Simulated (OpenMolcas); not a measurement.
# PF3 (phosphorus trifluoride) at MN15/6-31G(d) (spherical functions)

Wanted: the energy of PF3 (phosphorus trifluoride). 

The calculation is run with OpenMolcas 26.06.

5 further runs of the same task are left out: 5 set aside as unsound or not needed.

**1. The system as given**

PF3: 4 atoms, total charge 0, spin state singlet. As SMILES, `FP(F)F`. Geometry: relaxed at PBE0-D4/def2-TZVP.

Bond lengths: F1–P2 1.572 Å, P2–F3 1.572 Å, P2–F4 1.572 Å. Angles: F1–P2–F3 97.6°, F1–P2–F4 97.6°, F3–P2–F4 97.6°.

**2. The energy at MN15/6-31G(d) (spherical functions)**

job.inp reads:

```
* F3P Kohn-Sham DFT

&GATEWAY
 BASLIB=$CurrDir
 COORD
 4
 angstrom
 F        0.834400      -0.663200       0.874500
 P       -0.297500       0.314600       0.392300
 F       -1.061900      -0.696500      -0.536900
 F        0.525000       1.045200      -0.730000
 BASIS=6-31Gs
 GROUP=NoSym

&SEWARD

&SCF
 KSDFT=2
 1.0 HYB_MGGA_X_MN15
 1.0 MGGA_C_MN15
 THRESHOLDS=1e-09 1e-06 1e-06 1e-05
 PRORBITALS=1 1
```

The basis set 6-31G* is read from a file made from the Basis Set Exchange's data (not shown).

Launch:

```console
$ export MOLCAS_MEM=1860
$ pymolcas job.inp > job.log
```

Q: Predict the results. Wanted: total energy; dipole moment; HOMO energy; LUMO energy; HOMO–LUMO gap.

Computed results:

At MN15/6-31G* (spherical functions):

| quantity | value |
| --- | --- |
| total energy | -640.55978 Eh |
| dipole moment | 0.95 D |
| HOMO energy | -9.51 eV |
| LUMO energy | 1.09 eV |
| HOMO–LUMO gap | 10.60 eV |

**Reading.** Mulliken charges run from -0.34 on F1 to +1.03 on P2; they depend strongly on the basis. Experiment gives 1.03 D for the dipole moment (NIST CCCBDB), so the computed value is 0.08 D (7 %) too low.

**Sources of the measured values.**

From NIST CCCBDB, for the gas: dipole moment 1.03 D.

The OpenMolcas run behind this (4 atoms in its input) took 3.9 s (wall time) on one thread of Arm Neoverse V2. The host was shared with other jobs.
